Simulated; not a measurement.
Rock-salt BaO, treated with r²SCAN (plane waves, PAW).

Run with plane-wave cutoff 600 eV, 8×8×8 k mesh, finite displacements, scalar-relativistic PAW data made under PBE.

Cell (measured lattice):

```
CELL_PARAMETERS angstrom
      0.00000     2.77000     2.77000
      2.77000     0.00000     2.77000
      2.77000     2.77000     0.00000
ATOMIC_POSITIONS crystal
  Ba 0.00000 0.00000 0.00000
  O  0.50000 0.50000 0.50000
```

Task: What does this level give for the zone-centre TO phonon frequency, LO(Γ) frequency and electronic dielectric constant ε∞?

Result: 
- zone-centre TO phonon frequency: 104 cm⁻¹
- LO(Γ) frequency: 405 cm⁻¹
- electronic dielectric constant ε∞: 3.88

Measured, for comparison: zone-centre TO phonon frequency 146 cm⁻¹, zone-centre LO phonon frequency 440 cm⁻¹ (temperature not stated, not corrected to a static lattice; as tabulated in Roshan et al. (2021), arXiv:2110.13857); high-frequency dielectric constant 3.61 (temperature not stated, not corrected to a static lattice; as tabulated in Pishtshev (2010), arXiv:1006.0353). Computed (rounded) less measured: zone-centre TO phonon frequency -29 %, zone-centre LO phonon frequency -8 %, high-frequency dielectric constant +7 %.

Note: the cell isn't this level's own, so it is under some stress, which shifts stiffness and frequencies.

Spin–orbit coupling is not included.

The program is a code for electronic structure.
